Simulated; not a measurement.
# C2H2O (ethenone): SVWN5/STO-3G

Wanted: energy and forces of C2H2O (ethenone). 

Program for the calculation: unnamed code.

**The experiment to reproduce.**

NIST CCCBDB quotes, for the gas: dipole moment 1.42 D.

The runs below try to reproduce these values; the comparison stands at the end.

### Step 1. The structure to begin with

The species is C2H2O (5 atoms), typed as a singlet with charge 0. As SMILES, `C=C=O`. The shape is that of a PBE0-D4/def2-TZVP optimisation.

Bond lengths: C1–C2 1.307 Å, C2–O3 1.156 Å, C1–H4 1.080 Å, C1–H5 1.080 Å. Angles: C1–C2–O3 180.0°, C2–C1–H4 119.5°, C2–C1–H5 119.5°, H4–C1–H5 121.1°.

### Step 2. Energy and forces at SVWN5/STO-3G

File molecule.yaml:

```yaml
crystal:
  periodic: [false, false, false]
  atoms:
    - {symbol: C, position_ang: [-0.361800, 0.279000, -0.270700]}
    - {symbol: C, position_ang: [0.535300, -0.429800, 0.362500]}
    - {symbol: O, position_ang: [1.329000, -1.057000, 0.922700]}
    - {symbol: H, position_ang: [-1.204100, -0.217300, -0.729100]}
    - {symbol: H, position_ang: [-0.248500, 1.351400, -0.326800]}
basis:
  gaussian: {orbitals: STO-3G}
accuracy: high
output: {forces: true, orbitals: {seedname: orbitals}}
hamiltonian: {xc: {name: SVWN5}}
```

Launch:

```console
dft run molecule.yaml --threads 1 --pin off --max-ram 2610MiB --events-out events.jsonl --progress --plain --runs-dir runs
```

Log:

```text
Warning: RAYON_NUM_THREADS=1 ignored (pool sized by the plan → 1); use --threads N
Functional definition: SVWN5
  name "SVWN5"
  exchange = slater_x
  correlation = vwn5_c
297 factors; integrals over basis functions are off by at most 2.6e-8 eV
mean field evaluation 1: about -4061.9491 eV, gradient 1.9e1 eV
mean field evaluation 2: about -4056.6970 eV, gradient 4.5e1 eV
mean field evaluation 4: about -4063.0724 eV, gradient 1.1e0 eV
mean field evaluation 8: about -4062.9912 eV, gradient 2.0e-3 eV
mean field evaluation 16: about -4062.9912 eV, gradient 2.6e-8 eV
mean field -4062.99121191 eV, -149.3121730434 hartree, gradient 2.6e-8 eV, S^2 0.000000; 0 other end points of the search recorded, 0 dependent functions left out
the calculation of the forces begins
reference -4062.99121339 eV, -149.3121730977 hartree; 11, 11 occupied and 6, 6 virtual orbitals, 297 factors
Total energy: -4062.99121339 eV, -149.3121730977 hartree
Atom 0 at    -0.361800     0.279000    -0.270700 Å, force    -0.370604     0.295885    -0.261844 eV/Å
Atom 1 at     0.535300    -0.429800     0.362500 Å, force    -4.479237     3.538752    -3.161473 eV/Å
Atom 2 at     1.329000    -1.057000     0.922700 Å, force     5.398373    -4.265580     3.810226 eV/Å
Atom 3 at    -1.204100    -0.217300    -0.729100 Å, force    -0.481132    -0.123447    -0.280622 eV/Å
Atom 4 at    -0.248500     1.351400    -0.326800 Å, force    -0.067399     0.554390    -0.106286 eV/Å
Dipole moment:    -0.077351     0.061137    -0.054583 e Å
```

It took 0.46 s on 1 thread of Intel Xeon 6975P-C (Granite Rapids), shared host.

### Step 3. What came out

Level: SVWN5/STO-3G.

```
                quantity          value
            total energy  -149.31217 Eh
           dipole moment         0.54 D
             HOMO energy       -2.97 eV
             LUMO energy        0.68 eV
           HOMO–LUMO gap        3.65 eV
largest force on an atom     7.865 eV/Å
```

In words: The largest force is 7.86 eV/Å: the shape isn't a stationary point for this species at this level. Experiment gives 1.42 D for the dipole moment (NIST CCCBDB), so the computed value is 0.88 D (62 %) too low.
